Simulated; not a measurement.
# P₃H (singlet): from Hartree-Fock to the top rungs at a displaced geometry (v2), cc-pVDZ

How much of the correlation energy of P₃H (singlet) does each wave-function method recover here?

Program: an electronic-structure code, Gaussian basis. Level of theory: cc-pVDZ, core rule «outside noble gas», up to 15 orbitals frozen. These are calculated values, not measurements.

The runs, in order: UHF; CCSD(T) on RHF; CCSD(T) on UHF; BCCD(T) on RHF; CISD; CCSDT(Q) on RHF.

21 further runs of the same task are left out: 8 for a known fault of the program, 4 that didn't finish, 9 set aside as unsound or not needed.

**1. What is computed**

The geometry is a PBE0/def2-TZVP stationary point (not a proven minimum) with its atoms shifted at random (size 0.100 Å).

4 atoms, charge 0, spin multiplicity 1.

Atoms are counted from 1 here; the program's logs count them from 0.

Bond lengths: P1–P2 1.890 Å, P2–P3 2.040 Å, P3–H4 1.373 Å. Angles: P1–P2–P3 168.1°, P2–P3–H4 86.9°.

In the tables R marks a restricted determinant and U an unrestricted one; energies count from the table's Hartree-Fock row.

**2. UHF**

in.yaml reads:

```yaml
crystal:
  periodic: [false, false, false]
  atoms:
    - {symbol: P, position_ang: [0.083545, -0.011846, 1.950424]}
    - {symbol: P, position_ang: [-0.081383, 0.095871, 0.071133]}
    - {symbol: P, position_ang: [-0.004714, -0.124512, -1.955621]}
    - {symbol: H, position_ang: [0.078433, 1.244158, -2.026199]}
basis:
  gaussian: {orbitals: cc-pVDZ}
magnetization: {spin_polarized: true, initial_magnetization: 0}
hamiltonian: {xc: hf}
output: {orbitals: {seedname: orbitals}}
```

Launch:

```bash
> dft run in.yaml --threads 1 --pin off --events-out ev --progress --plain --max-ram 2393MiB
```

Log:

```text
Functional definition: HF
  name "HF"
  cite "Fock, Z. Phys. 61, 126 (1930) doi:10.1007/BF01340294"
  parent pbe
  exchange = exact_x
  correlation = 0
623 factors; integrals over basis functions are off by at most 1.1e-3 eV
mean field evaluation 1: about -27828.8542 eV, gradient 8.3e0 eV
mean field evaluation 2: about -27828.8898 eV, gradient 8.3e0 eV
mean field evaluation 4: about -27829.6155 eV, gradient 1.9e0 eV
mean field evaluation 8: about -27829.6691 eV, gradient 8.3e-3 eV
mean field evaluation 16: about -27829.6757 eV, gradient 3.7e-1 eV
mean field evaluation 32: about -27829.6845 eV, gradient 2.2e-1 eV
mean field evaluation 64: about -27829.6827 eV, gradient 2.1e-1 eV
mean field evaluation 96: about -27829.7049 eV, gradient 2.7e-1 eV
mean field evaluation 128: about -27828.6121 eV, gradient 1.6e0 eV
mean field evaluation 160: about -27829.6798 eV, gradient 1.5e-1 eV
mean field evaluation 192: about -27819.4114 eV, gradient 9.7e0 eV
mean field -27829.78246808 eV, -1022.7256419978 hartree, gradient 2.2e-5 eV, S^2 0.629316; 8 other end points of the search recorded, 0 dependent functions left out
reference -27829.78246808 eV, -1022.7256419978 hartree; 23, 23 occupied and 36, 36 virtual orbitals, 623 factors
Total energy: -27829.78246808 eV, -1022.7256419978 hartree
```

Run time: 19 s. Hardware: 1 thread of Intel Xeon at 2.50GHz, shared host.

From the report: ⟨S²⟩ of the determinant 0.629 (pure singlet: 0.00). The determinant is far from a pure spin state, so its energy mixes those of several spin states (harmless only where they are near-degenerate, as at dissociation).

The unrestricted solution breaks the spin symmetry, so the restricted determinant is unstable here.

**3. CCSD(T) on RHF**

in.yaml, as its differences from that of step 2:

```diff
@@ -9,4 +9,3 @@
   gaussian: {orbitals: cc-pVDZ}
-magnetization: {spin_polarized: true, initial_magnetization: 0}
-hamiltonian: {xc: hf}
-output: {orbitals: {seedname: orbitals}}
+magnetization: {spin_polarized: false}
+correlation: {method: ccsd_t, electrons: outside_noble_gas}
```

Same command.

Log:

```text
Functional definition: HF
  name "HF"
  cite "Fock, Z. Phys. 61, 126 (1930) doi:10.1007/BF01340294"
  parent pbe
  exchange = exact_x
  correlation = 0
623 factors; integrals over basis functions are off by at most 1.1e-3 eV
mean field evaluation 1: about -27828.8542 eV, gradient 1.2e1 eV
mean field evaluation 2: about -27828.8898 eV, gradient 1.2e1 eV
mean field evaluation 4: about -27829.6155 eV, gradient 2.7e0 eV
mean field evaluation 8: about -27829.6673 eV, gradient 2.2e-1 eV
mean field evaluation 16: about -27829.4272 eV, gradient 6.1e0 eV
mean field -27829.66909654 eV, -1022.7214756706 hartree, gradient 2.2e-6 eV, S^2 0.000000; 0 other end points of the search recorded, 0 dependent functions left out; unrestricted orbitals would lower it
mean field evaluation 32: about -27829.6436 eV, gradient 3.4e0 eV
15 core orbitals not correlated: weight in the atoms' cores, before any rotation towards them, 1.000 or more for the frozen orbitals, at most 0.000 for the correlated occupied ones
reference -27829.66909654 eV, -1022.7214756706 hartree; 8, 8 occupied and 36, 36 virtual orbitals, 623 factors
second order -9.65688638 eV of doubles, -0.00000000 eV of singles
cycle   1  -9.89882535 eV  change   -2.4e-1 eV  update   1.2e-1
cycle   2  -10.29846946 eV  change   -4.0e-1 eV  update   4.2e-2
cycle   3  -10.41296587 eV  change   -1.1e-1 eV  update   2.3e-2
cycle   4  -10.41200137 eV  change    9.6e-4 eV  update   7.4e-3
cycle   5  -10.41221788 eV  change   -2.2e-4 eV  update   3.9e-3
cycle   6  -10.41173047 eV  change    4.9e-4 eV  update   1.3e-3
cycle   7  -10.41115826 eV  change    5.7e-4 eV  update   5.9e-4
cycle   8  -10.41124292 eV  change   -8.5e-5 eV  update   2.3e-4
cycle   9  -10.41123339 eV  change    9.5e-6 eV  update   9.8e-5
cycle  10  -10.41117701 eV  change    5.6e-5 eV  update   5.0e-5
cycle  11  -10.41119109 eV  change   -1.4e-5 eV  update   2.3e-5
cycle  12  -10.41119056 eV  change    5.2e-7 eV  update   1.1e-5
perturbative correction -0.61797456 eV, -0.0227101463 hartree
Total energy: -27840.69826167 eV, -1023.1267900132 hartree
```

Wall time 5.5 s (1 thread of Intel Xeon at 2.50GHz, shared host).

From the report: correlation -11.0292 eV; T1 0.023; largest double amplitude 0.11.

**4. CCSD(T) on UHF**

in.yaml, as its differences from that of step 3:

```diff
@@ -9,3 +9,3 @@
   gaussian: {orbitals: cc-pVDZ}
-magnetization: {spin_polarized: false}
+magnetization: {spin_polarized: true, initial_magnetization: 0}
 correlation: {method: ccsd_t, electrons: outside_noble_gas}
```

Same command.

Log:

```text
Functional definition: HF
  name "HF"
  cite "Fock, Z. Phys. 61, 126 (1930) doi:10.1007/BF01340294"
  parent pbe
  exchange = exact_x
  correlation = 0
623 factors; integrals over basis functions are off by at most 1.1e-3 eV
mean field evaluation 1: about -27828.8542 eV, gradient 8.3e0 eV
mean field evaluation 2: about -27828.8898 eV, gradient 8.3e0 eV
mean field evaluation 4: about -27829.6155 eV, gradient 1.9e0 eV
mean field evaluation 8: about -27829.6691 eV, gradient 8.3e-3 eV
mean field evaluation 16: about -27829.7153 eV, gradient 4.4e-1 eV
mean field evaluation 32: about -27829.7825 eV, gradient 9.7e-6 eV
mean field evaluation 64: about -27829.6690 eV, gradient 3.7e-2 eV
mean field evaluation 96: about -27829.7780 eV, gradient 4.1e-1 eV
mean field evaluation 128: about -27829.7786 eV, gradient 1.5e-1 eV
mean field evaluation 160: about -27827.3789 eV, gradient 7.7e0 eV
mean field evaluation 192: about -27828.7907 eV, gradient 6.8e-3 eV
mean field evaluation 224: about -27823.6917 eV, gradient 1.3e1 eV
mean field evaluation 256: about -27828.7907 eV, gradient 8.4e-4 eV
mean field evaluation 288: about -27828.2789 eV, gradient 8.7e-1 eV
mean field evaluation 320: about -27826.3447 eV, gradient 6.0e0 eV
mean field evaluation 352: about -27826.0875 eV, gradient 1.8e-2 eV
mean field evaluation 384: about -27823.9643 eV, gradient 6.3e0 eV
mean field evaluation 416: about -27824.1227 eV, gradient 1.4e1 eV
mean field evaluation 448: about -27828.7907 eV, gradient 5.6e-4 eV
mean field evaluation 480: about -27828.7907 eV, gradient 4.1e-3 eV
mean field -27829.78246808 eV, -1022.7256419978 hartree, gradient 9.7e-6 eV, S^2 0.629315; 13 other end points of the search recorded, 0 dependent functions left out
determinant -27829.78246808 eV, -1022.7256419978 hartree, with singles and doubles -27840.02257045 eV, -1023.1019588191 hartree
determinant -27828.79068426 eV, -1022.6891946148 hartree, with singles and doubles -27838.22986773 eV, -1023.0360782092 hartree
determinant -27829.66909654 eV, -1022.7214756706 hartree, with singles and doubles -27840.08134053 eV, -1023.1041185795 hartree
15 core orbitals not correlated: weight in the atoms' cores, before any rotation towards them, 1.000 or more for the frozen orbitals, at most 0.000 for the correlated occupied ones
reference -27829.78246808 eV, -1022.7256419978 hartree; 8, 8 occupied and 36, 36 virtual orbitals, 623 factors
second order -8.84875685 eV of doubles, -0.00000000 eV of singles
cycle   1  -10.24039365 eV  change   -2.9e-4 eV  update   6.7e-3
cycle   2  -10.24582419 eV  change   -5.4e-3 eV  update   4.5e-3
cycle   3  -10.24756056 eV  change   -1.7e-3 eV  update   3.1e-3
cycle   4  -10.24969094 eV  change   -2.1e-3 eV  update   1.6e-3
cycle   5  -10.25426273 eV  change   -4.6e-3 eV  update   8.4e-4
cycle   6  -10.25596687 eV  change   -1.7e-3 eV  update   3.9e-4
cycle   7  -10.25600896 eV  change   -4.2e-5 eV  update   1.7e-4
cycle   8  -10.25595184 eV  change    5.7e-5 eV  update   9.0e-5
cycle   9  -10.25592325 eV  change    2.9e-5 eV  update   4.9e-5
cycle  10  -10.25592691 eV  change   -3.7e-6 eV  update   2.8e-5
cycle  11  -10.25592596 eV  change    9.5e-7 eV  update   1.4e-5
cycle  12  -10.25590509 eV  change    2.1e-5 eV  update   7.1e-6
cycle  13  -10.25589906 eV  change    6.0e-6 eV  update   2.8e-6
perturbative correction -0.60653542 eV, -0.0222897656 hartree
Total energy: -27840.64490256 eV, -1023.1248291023 hartree
```

It took 58 s on 1 thread of Intel Xeon at 2.50GHz, shared host.

From the report: ⟨S²⟩ of the determinant 0.629 (pure singlet: 0.00); correlation -10.8624 eV; T1 0.074; largest double amplitude 0.11. The determinant is far from a pure spin state, so its energy mixes those of several spin states (harmless only where they are near-degenerate, as at dissociation).

**5. BCCD(T) on RHF**

in.yaml, as its differences from that of step 4:

```diff
@@ -9,3 +9,3 @@
   gaussian: {orbitals: cc-pVDZ}
-magnetization: {spin_polarized: true, initial_magnetization: 0}
-correlation: {method: ccsd_t, electrons: outside_noble_gas}
+magnetization: {spin_polarized: false}
+correlation: {method: bccd_t, electrons: outside_noble_gas}
```

Launched as before.

Log:

```text
Functional definition: HF
  name "HF"
  cite "Fock, Z. Phys. 61, 126 (1930) doi:10.1007/BF01340294"
  parent pbe
  exchange = exact_x
  correlation = 0
623 factors; integrals over basis functions are off by at most 1.1e-3 eV
mean field evaluation 1: about -27828.8542 eV, gradient 1.2e1 eV
mean field evaluation 2: about -27828.8898 eV, gradient 1.2e1 eV
mean field evaluation 4: about -27829.6155 eV, gradient 2.7e0 eV
mean field evaluation 8: about -27829.6673 eV, gradient 2.2e-1 eV
mean field evaluation 16: about -27829.4272 eV, gradient 6.1e0 eV
mean field -27829.66909654 eV, -1022.7214756706 hartree, gradient 2.2e-6 eV, S^2 0.000000; 0 other end points of the search recorded, 0 dependent functions left out; unrestricted orbitals would lower it
mean field evaluation 32: about -27829.6436 eV, gradient 3.4e0 eV
15 core orbitals not correlated: weight in the atoms' cores, before any rotation towards them, 1.000 or more for the frozen orbitals, at most 0.000 for the correlated occupied ones
reference -27829.66909654 eV, -1022.7214756706 hartree; 8, 8 occupied and 36, 36 virtual orbitals, 623 factors
second order -9.65688638 eV of doubles, -0.00000000 eV of singles
cycle   1  -9.92123380 eV  change   -2.6e-1 eV  update   1.2e-1
cycle   2  -10.29866056 eV  change   -3.8e-1 eV  update   4.1e-2
cycle   3  -10.38855835 eV  change   -9.0e-2 eV  update   2.5e-2
cycle   4  -10.38351471 eV  change    5.0e-3 eV  update   8.8e-3
cycle   5  -10.37621716 eV  change    7.3e-3 eV  update   4.6e-3
cycle   6  -10.37473678 eV  change    1.5e-3 eV  update   1.9e-3
cycle   7  -10.37389308 eV  change    8.4e-4 eV  update   9.3e-4
cycle   8  -10.37354845 eV  change    3.4e-4 eV  update   4.4e-4
cycle   9  -10.37361289 eV  change   -6.4e-5 eV  update   2.1e-4
cycle  10  -10.37355591 eV  change    5.7e-5 eV  update   9.4e-5
cycle  11  -10.37352639 eV  change    3.0e-5 eV  update   4.4e-5
cycle  12  -10.37355268 eV  change   -2.6e-5 eV  update   2.0e-5
cycle  13  -10.37355604 eV  change   -3.4e-6 eV  update   8.4e-6
perturbative correction -0.66013792 eV, -0.0242596212 hartree
Total energy: -27840.70279050 eV, -1023.1269564448 hartree
```

It took 7.5 s on 1 thread of Intel Xeon at 2.50GHz, shared host.

From the report: correlation -11.0337 eV; largest double amplitude 0.10.

**6. CISD**

in.yaml, as its differences from that of step 5:

```diff
@@ -9,3 +9,2 @@
   gaussian: {orbitals: cc-pVDZ}
-magnetization: {spin_polarized: false}
-correlation: {method: bccd_t, electrons: outside_noble_gas}
+correlation: {active_space: {ras: {orbitals: [8, 0, 36], electrons: 16, max_holes: 2, max_particles: 2}, fixed_orbitals: true}}
```

Launched as before.

Log:

```text
Functional definition: HF
  name "HF"
  cite "Fock, Z. Phys. 61, 126 (1930) doi:10.1007/BF01340294"
  parent pbe
  exchange = exact_x
  correlation = 0
623 factors; integrals over basis functions are off by at most 1.1e-3 eV
mean field evaluation 1: about -27828.8542 eV, gradient 1.2e1 eV
mean field evaluation 2: about -27828.8898 eV, gradient 1.2e1 eV
mean field evaluation 4: about -27829.6155 eV, gradient 2.7e0 eV
mean field evaluation 8: about -27829.6673 eV, gradient 2.2e-1 eV
mean field -27829.66909654 eV, -1022.7214756706 hartree, gradient 2.2e-6 eV, S^2 0.000000; 0 other end points of the search recorded, 0 dependent functions left out
reference -27829.66909654 eV, -1022.7214756706 hartree; 23, 23 occupied and 36, 36 virtual orbitals, 623 factors
state -27838.60686741 eV, -1023.0499326918 hartree
Total energy: -27838.60686741 eV, -1023.0499326918 hartree
```

Run time: 8.6 s. Hardware: 1 thread of Intel Xeon at 2.50GHz, shared host.

From the report: 118,801 determinants.

**7. CCSDT(Q) on RHF**

in.yaml, as its differences from that of step 6:

```diff
@@ -9,2 +9,3 @@
   gaussian: {orbitals: cc-pVDZ}
-correlation: {active_space: {ras: {orbitals: [8, 0, 36], electrons: 16, max_holes: 2, max_particles: 2}, fixed_orbitals: true}}
+magnetization: {spin_polarized: false}
+correlation: {method: ccsdt_q, electrons: outside_noble_gas}
```

Same command.

Log:

```text
Functional definition: HF
  name "HF"
  cite "Fock, Z. Phys. 61, 126 (1930) doi:10.1007/BF01340294"
  parent pbe
  exchange = exact_x
  correlation = 0
1113 factors; integrals over basis functions are off by at most 2.1e-7 eV
mean field evaluation 1: about -27828.8534 eV, gradient 1.2e1 eV
mean field evaluation 2: about -27828.8898 eV, gradient 1.2e1 eV
mean field evaluation 4: about -27829.6156 eV, gradient 2.7e0 eV
mean field evaluation 8: about -27829.6674 eV, gradient 2.2e-1 eV
mean field evaluation 16: about -27829.4262 eV, gradient 6.1e0 eV
mean field -27829.66918301 eV, -1022.7214788484 hartree, gradient 1.6e-6 eV, S^2 0.000000; 0 other end points of the search recorded, 0 dependent functions left out; unrestricted orbitals would lower it
mean field evaluation 32: about -27829.6507 eV, gradient 3.2e0 eV
15 core orbitals not correlated: weight in the atoms' cores, before any rotation towards them, 1.000 or more for the frozen orbitals, at most 0.000 for the correlated occupied ones
reference -27829.66918301 eV, -1022.7214788484 hartree; 8, 8 occupied and 36, 36 virtual orbitals, 1113 factors
second order -9.65692238 eV of doubles, -0.00000000 eV of singles
cycle   1  -9.89883224 eV  change   -2.4e-1 eV  update   1.5e-1
cycle   2  -10.56659411 eV  change   -6.7e-1 eV  update   8.8e-2
cycle   3  -11.09487868 eV  change   -5.3e-1 eV  update   3.8e-2
cycle   4  -11.06911436 eV  change    2.6e-2 eV  update   1.6e-2
cycle   5  -11.04221120 eV  change    2.7e-2 eV  update   9.6e-3
cycle   6  -11.05139294 eV  change   -9.2e-3 eV  update   4.4e-3
cycle   7  -11.05937215 eV  change   -8.0e-3 eV  update   2.0e-3
cycle   8  -11.05756026 eV  change    1.8e-3 eV  update   8.7e-4
cycle   9  -11.05646278 eV  change    1.1e-3 eV  update   4.3e-4
cycle  10  -11.05705808 eV  change   -6.0e-4 eV  update   2.2e-4
cycle  11  -11.05669056 eV  change    3.7e-4 eV  update   1.1e-4
cycle  12  -11.05668168 eV  change    8.9e-6 eV  update   5.6e-5
cycle  13  -11.05671227 eV  change   -3.1e-5 eV  update   2.8e-5
cycle  14  -11.05668249 eV  change    3.0e-5 eV  update   1.2e-5
cycle  15  -11.05667775 eV  change    4.7e-6 eV  update   7.5e-6
cycle  16  -11.05668521 eV  change   -7.5e-6 eV  update   4.0e-6
cycle  17  -11.05668665 eV  change   -1.4e-6 eV  update   2.5e-6
cycle  18  -11.05668702 eV  change   -3.6e-7 eV  update   1.6e-6
perturbative correction -0.07542173 eV, -0.0027716973 hartree
Total energy: -27840.80129175 eV, -1023.1305762990 hartree
```

Run time: 1.8 min. Hardware: 1 thread of Intel Xeon at 2.50GHz, shared host; peak memory 0.52 GiB.

From the report: correlation -11.1321 eV; T1 0.025; largest double amplitude 0.14.

**8. Misses and costs**

No level here is safe as a reference; RCCSDT(Q) serves as a yardstick only. Rows without a time come out of other runs: HF, MP2 and CCSD of CCSD(T), CCSDT of CCSDT(Q).

```
   method  energy from the lowest RHF (meV)  from RCCSDT(Q) (meV)     time
      RHF                               0.0              +11132.2         
      UHF                            -113.4              +11018.8         
     RMP2                           -9656.9               +1475.3         
     UMP2                           -8962.1               +2170.1         
     CISD                           -8937.8               +2194.4    8.6 s
    RCCSD                          -10411.2                +721.0         
    UCCSD                          -10369.3                +762.9         
 RCCSD(T)                          -11029.2                +103.0    5.5 s
 UCCSD(T)                          -10975.8                +156.4     58 s
  BCCD(T)                          -11033.7                 +98.5    7.5 s
   RCCSDT                          -11056.8                 +75.4         
RCCSDT(Q)                          -11132.2                     0  1.8 min
```

Among the levels timed on like hardware and quicker than the yardstick, those that no quicker one beats, quickest first: RCCSD(T) (5.5 s, +103.0 meV); BCCD(T) (7.5 s, +98.5 meV).

**9. What came out**

| quantity | value |
| --- | --- |
| RCCSDT(Q) below the RHF energy | -11.1322 eV |
| RMP2 from RCCSDT(Q) | +1475.3 meV |
| UMP2 from RCCSDT(Q) | +2170.1 meV |
| RCCSD from RCCSDT(Q) | +721.0 meV |
| RCCSD(T) from RCCSDT(Q) | +103.0 meV |
| UCCSD(T) from RCCSDT(Q) | +156.4 meV |
| T1 diagnostic | 0.023 |

What this shows: RCCSD(T) lands +103.0 meV from the yardstick (0.9 % of the correlation energy). CCSD(T) misses by +103.0 meV on the restricted determinant and by +156.4 meV on the unrestricted one; the two need not hold the same state or core. Warnings: restricted reference is unstable; spin contamination; large T1 diagnostic.
